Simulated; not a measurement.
With DFT-PBE with PAW potentials, WS$_{2}$ in the hexagonal phase (P6_3/mmc; W on 2c, S on 4f) relaxes to a = 3.188 Å, c = 14.828 Å. W has 6 nearest neighbours from 2.42 Å (trigonal prismatic); S has 3 nearest neighbours from 2.42 Å (trigonal pyramidal). Its formation energy from the elements is -0.83 eV/atom, with no fitted shifts.

The Kohn–Sham gap is 1.62 eV (indirect). The valence maximum lies at Γ and the conduction minimum on the H–K line, 53 % of the way from H (4 equivalent valleys).

Measured, for comparison: gap (eV) 1.35 [bulk 2H; room temperature; as given in Carlos M. O. Bastos, Rafael Besse, Juarez L. F. Da Silva et al., Physical Review Materials (2019), arXiv:1903.08112] against 1.62 (no spin–orbit coupling); a (Å) 3.153 [room temperature; 300 K; as given in arXiv:1605.07067] against 3.188; c (Å) 12.323 [room temperature; 300 K; as given in arXiv:1605.07067] against 14.828 (so far off that another phase or state, or a fault of the measured value, is possible). The calculation is for a static lattice.

The cell was relaxed with PBE under the symmetry of its start. The run is not spin-polarised. The volume lies over 15 % above that of the usual cell of this phase: another minimum, or an error of the functional. A crystal of weakly bound layers computed without a dispersion correction: the cell and the soft elastic constants depend strongly on that. The references are the lowest solids computed at this level, not always the standard phases. Scalar-relativistic: spin–orbit coupling is off unless named, which matters more the heavier the elements.

Potentials: the earlier of the program's two PAW sets.
